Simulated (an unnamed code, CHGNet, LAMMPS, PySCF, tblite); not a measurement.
How well does each level of theory give the equilibrium lattice constant a of diamond-structure Si?

Reference value: 5.421 Å (measured, static lattice: zero-point anharmonic expansion removed; as tabulated in Mejia-Rodriguez and Trickey (2018), arXiv:1807.09216).

```tsv
level (code)	value (Å)
GFN1-xTB (tblite)	5.603
CHGNet 0.3.0	5.461
CHGNet-r²SCAN	5.441
SNAP Si_Zuo_JPCA2020.quadratic.snap (LAMMPS)	5.464
PBE (PySCF)	(withheld)
PBE0 (PySCF)	5.442 ± 0.02
Hartree–Fock (unnamed code)	5.496 ± 0.0006
MP2 (PySCF)	(withheld)
```

Question: Fill in the missing entries.

Answer: 
- PBE (PySCF), value (Å): 5.481 ± 0.02
- MP2 (PySCF), value (Å): 5.403 ± 0.02

Errors against the reference: GFN1-xTB +3.36 %, CHGNet 0.3.0 +0.74 %, CHGNet-r²SCAN +0.37 %, SNAP Si_Zuo_JPCA2020.quadratic.snap +0.79 %, PBE +1.11 %, PBE0 +0.39 %, Hartree–Fock +1.38 %, MP2 -0.33 %.

Once the reference is moved by up to 0.11 % (a margin picked here for doubts on the reference and the settings) and values within 0.10 % count as equal, the nearest can be MP2 (-0.33 %), CHGNet-r²SCAN (+0.37 %) or PBE0 (+0.39 %). Farthest off among them: GFN1-xTB (+3.36 %). Within 0.5 %: CHGNet-r²SCAN, PBE0, MP2.

A ± on a computed value is a rough bar: the spread of its extrapolation, a floor set from checks against published values, or a statistical error. GFN1-xTB: the method was fitted mainly to molecules. GFN1-xTB: the run uses a supercell at the zone centre in place of a k mesh.

Machine-learned potentials (CHGNet 0.3.0, CHGNet-r²SCAN, SNAP Si_Zuo_JPCA2020.quadratic.snap) are trained on DFT data: a solid inside that data is no test of them.

Differences are worked out from the printed values.

The unnamed code is a quantum-chemistry and plane-wave program.
